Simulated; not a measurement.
# C₂ (singlet): PBE0, B3LYP over a scan of the distance C1–C2, 6-31G

How well do these functionals follow the top wave-function level for C₂ (singlet) over a scan of the distance C1–C2?

Program: an electronic-structure code, Gaussian basis. Level of theory: 6-31G, all electrons in the functionals. These are calculated values, not measurements.

The runs, in order: PBE0, B3LYP, at 1.004 Å; 1.103 Å; 1.246 Å; 1.390 Å; 1.541 Å; 1.720 Å; 1.968 Å; 2.351 Å; 2.698 Å; 3.405 Å; 4.220 Å.

33 further runs of the same task are left out: 6 for a known fault of the program, 25 that didn't finish, 2 set aside as unsound or not needed.

## 1. What is computed

The geometry derives from a PBE0/def2-TZVP stationary point (not a proven minimum). One bond is set to the value named and the two fragments are kept rigid.

2 atoms, charge 0, spin multiplicity 1.

Atoms are counted from 1 here; the program's logs count them from 0.

Bond lengths: C1–C2 1.246 Å.

No dispersion term is added. B3LYP takes the VWN-RPA correlation.

The geometry shown and the zero of energy belong to the point 1.246 Å. The yardstick, FCI, and other wave-function levels (R restricted, U unrestricted, valence and pair active spaces) come from earlier runs.

## 2. PBE0, 1.004 Å

Input file in.yaml:

```yaml
crystal:
  periodic: [false, false, false]
  atoms:
    - {symbol: C, position_ang: [0.000000, 0.000000, 0.000000]}
    - {symbol: C, position_ang: [0.000000, 0.000000, 1.004000]}
basis:
  gaussian: {orbitals: 6-31G}
magnetization: {spin_polarized: true, initial_magnetization: 0}
hamiltonian: {xc: {name: PBE0}}
output: {orbitals: {seedname: orbitals}}
```

Run with:

```
dft run in.yaml --threads 1 --pin off --events-out ev --progress --plain --max-ram 2393MiB
```

What it wrote, cut to the lines that bear on the results:

```text
Functional definition: PBE0
  name "PBE0"
  cite "Adamo & Barone, J. Chem. Phys. 110, 6158 (1999) doi:10.1063/1.478522"
  cite "Perdew, Burke & Ernzerhof, Phys. Rev. Lett. 77, 3865 (1996) doi:10.1103/PhysRevLett.77.3865"
  parent pbe
[...]
254 factors; integrals over basis functions are off by at most 1.6e-4 eV
[...]
mean field -2058.27085182 eV, -75.6400586584 hartree, gradient 5.1e-6 eV, S^2 0.966745; 6 other end points of the search recorded, 0 dependent functions left out
reference -2058.27086194 eV, -75.6400590302 hartree; 6, 6 occupied and 12, 12 virtual orbitals, 254 factors
Total energy: -2058.27086194 eV, -75.6400590302 hartree
```

Run time: 0.78 s. Hardware: 1 thread of Arm Neoverse V1, shared host.

From the report: ⟨S²⟩ of the determinant 0.967 (pure singlet: 0.00). The determinant is far from a pure spin state, so its energy mixes those of several spin states (harmless only where they are near-degenerate, as at dissociation).

## 3. PBE0, 1.103 Å

Input file in.yaml:

```yaml
crystal:
  periodic: [false, false, false]
  atoms:
    - {symbol: C, position_ang: [0.000000, 0.000000, 0.000000]}
    - {symbol: C, position_ang: [0.000000, 0.000000, 1.103000]}
basis:
  gaussian: {orbitals: 6-31G}
magnetization: {spin_polarized: true, initial_magnetization: 0}
hamiltonian: {xc: {name: PBE0}}
output: {forces: true, orbitals: {seedname: orbitals}}
```

Same command.

What it wrote, cut to the lines that bear on the results:

```text
Functional definition: PBE0
  name "PBE0"
  cite "Adamo & Barone, J. Chem. Phys. 110, 6158 (1999) doi:10.1063/1.478522"
  cite "Perdew, Burke & Ernzerhof, Phys. Rev. Lett. 77, 3865 (1996) doi:10.1103/PhysRevLett.77.3865"
  parent pbe
[...]
254 factors; integrals over basis functions are off by at most 1.9e-4 eV
[...]
mean field -2061.18179176 eV, -75.7470337280 hartree, gradient 2.3e-5 eV, S^2 0.942800; 6 other end points of the search recorded, 0 dependent functions left out
[...]
reference -2061.18180232 eV, -75.7470341160 hartree; 6, 6 occupied and 12, 12 virtual orbitals, 254 factors
Total energy: -2061.18180232 eV, -75.7470341160 hartree
Atom 0 at     0.000000     0.000000     0.000000 Å, force    -0.000000    -0.000000   -18.053315 eV/Å
Atom 1 at     0.000000     0.000000     1.103000 Å, force     0.000000     0.000000    18.053315 eV/Å
Dipole moment:     0.000000     0.000000     0.000000 e Å
```

Wall time 0.9 s (1 thread of Arm Neoverse V1, shared host).

From the report: ⟨S²⟩ of the determinant 0.943 (pure singlet: 0.00). The determinant is far from a pure spin state, so its energy mixes those of several spin states (harmless only where they are near-degenerate, as at dissociation).

## 4. PBE0, 1.246 Å

Changes to in.yaml since step 3:

```diff
@@ -4,3 +4,3 @@
     - {symbol: C, position_ang: [0.000000, 0.000000, 0.000000]}
-    - {symbol: C, position_ang: [0.000000, 0.000000, 1.103000]}
+    - {symbol: C, position_ang: [0.000000, 0.000000, 1.246204]}
 basis:
```

Launched as before.

What it wrote, cut to the lines that bear on the results:

```text
Functional definition: PBE0
  name "PBE0"
  cite "Adamo & Barone, J. Chem. Phys. 110, 6158 (1999) doi:10.1063/1.478522"
  cite "Perdew, Burke & Ernzerhof, Phys. Rev. Lett. 77, 3865 (1996) doi:10.1103/PhysRevLett.77.3865"
  parent pbe
[...]
254 factors; integrals over basis functions are off by at most 2.2e-4 eV
[...]
mean field -2062.24809836 eV, -75.7862197726 hartree, gradient 5.5e-6 eV, S^2 0.928722; 7 other end points of the search recorded, 0 dependent functions left out
[...]
reference -2062.24810957 eV, -75.7862201847 hartree; 6, 6 occupied and 12, 12 virtual orbitals, 254 factors
Total energy: -2062.24810957 eV, -75.7862201847 hartree
Atom 0 at     0.000000     0.000000     0.000000 Å, force    -0.000000    -0.000000     0.583872 eV/Å
Atom 1 at     0.000000     0.000000     1.246204 Å, force     0.000000     0.000000    -0.583872 eV/Å
Dipole moment:    -0.000000     0.000000     0.000000 e Å
```

Wall time 0.99 s (1 thread of Arm Neoverse V1, shared host).

From the report: ⟨S²⟩ of the determinant 0.929 (pure singlet: 0.00). The determinant is far from a pure spin state, so its energy mixes those of several spin states (harmless only where they are near-degenerate, as at dissociation).

## 5. PBE0, 1.390 Å

Changes to in.yaml since step 4:

```diff
@@ -4,3 +4,3 @@
     - {symbol: C, position_ang: [0.000000, 0.000000, 0.000000]}
-    - {symbol: C, position_ang: [0.000000, 0.000000, 1.246204]}
+    - {symbol: C, position_ang: [0.000000, 0.000000, 1.390000]}
 basis:
```

Launched as before.

What it wrote, cut to the lines that bear on the results:

```text
Functional definition: PBE0
  name "PBE0"
  cite "Adamo & Barone, J. Chem. Phys. 110, 6158 (1999) doi:10.1063/1.478522"
  cite "Perdew, Burke & Ernzerhof, Phys. Rev. Lett. 77, 3865 (1996) doi:10.1103/PhysRevLett.77.3865"
  parent pbe
[...]
254 factors; integrals over basis functions are off by at most 2.3e-4 eV
[...]
mean field -2062.18600643 eV, -75.7839379364 hartree, gradient 2.9e-6 eV, S^2 1.065365; 10 other end points of the search recorded, 0 dependent functions left out
[...]
reference -2062.18601741 eV, -75.7839383399 hartree; 6, 6 occupied and 12, 12 virtual orbitals, 254 factors
Total energy: -2062.18601741 eV, -75.7839383399 hartree
Atom 0 at     0.000000     0.000000     0.000000 Å, force    -0.000000    -0.000000     3.693956 eV/Å
Atom 1 at     0.000000     0.000000     1.390000 Å, force     0.000000     0.000000    -3.693956 eV/Å
Dipole moment:     0.000000    -0.000000     0.000000 e Å
```

It took 1.5 s on 1 thread of Arm Neoverse V1, shared host.

From the report: ⟨S²⟩ of the determinant 1.065 (pure singlet: 0.00). The determinant is far from a pure spin state, so its energy mixes those of several spin states (harmless only where they are near-degenerate, as at dissociation).

From 1.246 Å: +6.0 kJ/mol.

## 6. PBE0, 1.541 Å

Input file in.yaml:

```yaml
crystal:
  periodic: [false, false, false]
  atoms:
    - {symbol: C, position_ang: [0.000000, 0.000000, 0.000000]}
    - {symbol: C, position_ang: [0.000000, 0.000000, 1.541000]}
basis:
  gaussian: {orbitals: 6-31G}
magnetization: {spin_polarized: true, initial_magnetization: 0}
hamiltonian: {xc: {name: PBE0}}
output: {orbitals: {seedname: orbitals}}
```

Launched as before.

What it wrote, cut to the lines that bear on the results:

```text
Functional definition: PBE0
  name "PBE0"
  cite "Adamo & Barone, J. Chem. Phys. 110, 6158 (1999) doi:10.1063/1.478522"
  cite "Perdew, Burke & Ernzerhof, Phys. Rev. Lett. 77, 3865 (1996) doi:10.1103/PhysRevLett.77.3865"
  parent pbe
[...]
254 factors; integrals over basis functions are off by at most 2.1e-4 eV
[...]
mean field -2061.34032097 eV, -75.7528595688 hartree, gradient 1.8e-6 eV, S^2 1.067258; 11 other end points of the search recorded, 0 dependent functions left out
reference -2061.34033248 eV, -75.7528599921 hartree; 6, 6 occupied and 12, 12 virtual orbitals, 254 factors
Total energy: -2061.34033248 eV, -75.7528599921 hartree
```

Run time: 1.9 s. Hardware: 1 thread of Arm Neoverse V1, shared host.

From the report: ⟨S²⟩ of the determinant 1.067 (pure singlet: 0.00). The determinant is far from a pure spin state, so its energy mixes those of several spin states (harmless only where they are near-degenerate, as at dissociation).

From 1.246 Å: +87.6 kJ/mol.

## 7. PBE0, 1.720 Å

Input file in.yaml:

```yaml
crystal:
  periodic: [false, false, false]
  atoms:
    - {symbol: C, position_ang: [0.000000, 0.000000, 0.000000]}
    - {symbol: C, position_ang: [0.000000, 0.000000, 1.720000]}
basis:
  gaussian: {orbitals: 6-31G}
magnetization: {spin_polarized: true, initial_magnetization: 0}
hamiltonian: {xc: {name: PBE0}}
output: {forces: true, orbitals: {seedname: orbitals}}
```

The command is unchanged.

What it wrote, cut to the lines that bear on the results:

```text
Functional definition: PBE0
  name "PBE0"
  cite "Adamo & Barone, J. Chem. Phys. 110, 6158 (1999) doi:10.1063/1.478522"
  cite "Perdew, Burke & Ernzerhof, Phys. Rev. Lett. 77, 3865 (1996) doi:10.1103/PhysRevLett.77.3865"
  parent pbe
[...]
254 factors; integrals over basis functions are off by at most 2.3e-4 eV
[...]
mean field -2060.13854241 eV, -75.7086950217 hartree, gradient 1.5e-6 eV, S^2 1.000000; 9 other end points of the search recorded, 0 dependent functions left out
[...]
reference -2060.13855494 eV, -75.7086954819 hartree; 6, 6 occupied and 12, 12 virtual orbitals, 254 factors
Total energy: -2060.13855494 eV, -75.7086954819 hartree
Atom 0 at     0.000000     0.000000     0.000000 Å, force    -0.000000    -0.000000     5.613435 eV/Å
Atom 1 at     0.000000     0.000000     1.720000 Å, force     0.000000     0.000000    -5.613435 eV/Å
Dipole moment:     0.000000    -0.000000     0.000000 e Å
```

Run time: 2.4 s. Hardware: 1 thread of Arm Neoverse V1, shared host.

From the report: ⟨S²⟩ of the determinant 1.000 (pure singlet: 0.00). The determinant is far from a pure spin state, so its energy mixes those of several spin states (harmless only where they are near-degenerate, as at dissociation).

From 1.246 Å: +203.5 kJ/mol.

The fields below are evaluated on a grid from the run's orbitals.

Frontier orbitals at PBE0/6-31G (alpha spin), with the share of their density that lies nearest to each atom:

| orbital | energy (eV) | lies on |
| --- | --- | --- |
| HOMO-1 | -8.37 | C1, C2 about 50 % each |
| HOMO | -7.73 | C1, C2 about 50 % each |
| LUMO | -4.80 | C1, C2 about 50 % each |

ELF in a plane through or near 2 of the atoms.

Ten even steps from ' ' (0.00) to '@' (0.98):
```
                                                        
                                                        
                                                        
            ..::::::......    ......::::::..            
          ..::--------::........::--------::..          
        ::==++****++++==--::::--==++++****++==::        
      ..==##%%%%%%####**++====++**####%%%%%%##==..      
      --##%%@@@@@@%%######****######%%@@@@@@%%**--      
      ==%%@@@@@@@@++::--##%%%%##==--++@@@@@@@@%%==      
    ..++%%@@@@@@%%==++--**@@%%**==--::@@@@@@@@%%++..    
    ..++%%@@@@@@%%++##==**@@%%**====--%%@@@@@@%%++..    
      ==%%@@@@@@@@++..::##%%%%##--::==@@@@@@@@%%==      
      --##%%@@@@@@%%##**##****##**##%%@@@@@@%%**--      
      ..==##%%%%%%####**++====++**####%%%%%%##==..      
        ::==++****++++==--::::--==++++****++==::        
          ..::--------::........::--------::..          
            ..::::::......    ......::::::..            
                                                        
                                                        
                                                        
```
The map spans 6.9 Å across and 5.2 Å up, centred on the molecule. Atoms in the plane (x, y in Å): C1 (-0.9, 0.0), C2 (0.9, 0.0).

log10 of the density (e/Å³) in the same plane.

Ten even steps from ' ' (-4.0) to '@' (1.3):
```
                                                        
              ........::::::::::::........              
        ....::::::--------------------::::::....        
      ....::--------====--------====--------::::..      
      ..::------========================------::..      
    ..::----====++++++++++++++++++++++++====----::..    
  ....::--==++++************************++++==--::....  
  ..::--==++++****######********######****++++==--::..  
  ::::--==++****##%%%%##########%%%%####****++==--::::  
  ::::--==++**####@@@@%%########@@@@%%####**++==--::::  
  ::::--==++**####@@@@@@########@@@@%%####**++==--::::  
  ::::--==++****##########################**++==--::::  
  ..::--==++++****######********########**++++==--::..  
  ....::--==++++************************++++==--::....  
    ..::----====++++++++++++++++++++++++====----::..    
      ..::------========================------::..      
      ..::::------========----========------::::..      
        ....::::::--------------------::::::....        
              ............................              
                                                        
```
The map spans 6.9 Å across and 5.2 Å up, centred on the molecule. Atoms in the plane (x, y in Å): C1 (-0.9, 0.0), C2 (0.9, 0.0).

On the surface of density 0.002 e/bohr³ the electrostatic potential runs from -0.91 to 1.08 V.

The spin density lies nearest to C1, C2 about 50 % each (both signs).

## 8. PBE0, 1.968 Å

Changes to in.yaml since step 7:

```diff
@@ -4,3 +4,3 @@
     - {symbol: C, position_ang: [0.000000, 0.000000, 0.000000]}
-    - {symbol: C, position_ang: [0.000000, 0.000000, 1.720000]}
+    - {symbol: C, position_ang: [0.000000, 0.000000, 1.968000]}
 basis:
```

Launched as before.

What it wrote, cut to the lines that bear on the results:

```text
Functional definition: PBE0
  name "PBE0"
  cite "Adamo & Barone, J. Chem. Phys. 110, 6158 (1999) doi:10.1063/1.478522"
  cite "Perdew, Burke & Ernzerhof, Phys. Rev. Lett. 77, 3865 (1996) doi:10.1103/PhysRevLett.77.3865"
  parent pbe
[...]
254 factors; integrals over basis functions are off by at most 2.1e-4 eV
[...]
mean field -2058.72941287 eV, -75.6569104660 hartree, gradient 1.9e-6 eV, S^2 1.006080; 12 other end points of the search recorded, 0 dependent functions left out
[...]
reference -2058.72942604 eV, -75.6569109500 hartree; 6, 6 occupied and 12, 12 virtual orbitals, 254 factors
Total energy: -2058.72942604 eV, -75.6569109500 hartree
Atom 0 at     0.000000     0.000000     0.000000 Å, force    -0.000000    -0.000000     5.109935 eV/Å
Atom 1 at     0.000000     0.000000     1.968000 Å, force     0.000000     0.000000    -5.109935 eV/Å
Dipole moment:     0.000000    -0.000000     0.000000 e Å
```

Wall time 2.1 s (1 thread of Arm Neoverse V1, shared host).

From the report: ⟨S²⟩ of the determinant 1.006 (pure singlet: 0.00). The determinant is far from a pure spin state, so its energy mixes those of several spin states (harmless only where they are near-degenerate, as at dissociation).

From 1.246 Å: +339.5 kJ/mol.

Orbitals, density, ELF and potential are computed afterwards from the orbital file.

Frontier orbitals at PBE0/6-31G (alpha spin), with the share of their density that lies nearest to each atom:

| orbital | energy (eV) | lies on |
| --- | --- | --- |
| HOMO-1 | -7.67 | C1, C2 about 50 % each |
| HOMO | -7.40 | C1, C2 about 50 % each |
| LUMO | -4.21 | C1, C2 about 50 % each |

ELF in a plane through or near 2 of the atoms.

Ten even steps from '0' (0.00) to '9' (0.97):
```
0000000000000000000000000000
0000000000000000000000000000
0000000000000000000000000000
0000001222110000112221000000
0000012333221111123332100000
0000145665543223455665410000
0001478887765445677888641000
0012689998777567778999862100
0024799986268778525899974200
0024899954448888163799984200
0025899944648889183799984200
0024799985158778514899974200
0012689998777567778999862100
0001468887765445677888641000
0000145665543223455665410000
0000012333211111123332100000
0000001222110000112221000000
0000000000000000000000000000
0000000000000000000000000000
0000000000000000000000000000
```
The map spans 7.2 Å across and 5.2 Å up, centred on the molecule. Atoms in the plane (x, y in Å): C1 (-1.0, 0.0), C2 (1.0, 0.0).

On the surface of density 0.002 e/bohr³ the electrostatic potential runs from -0.68 to 1.04 V.

The spin density lies nearest to C1 50 % (beta excess); C2 50 %.

(Part 1 of 3 ends here.)
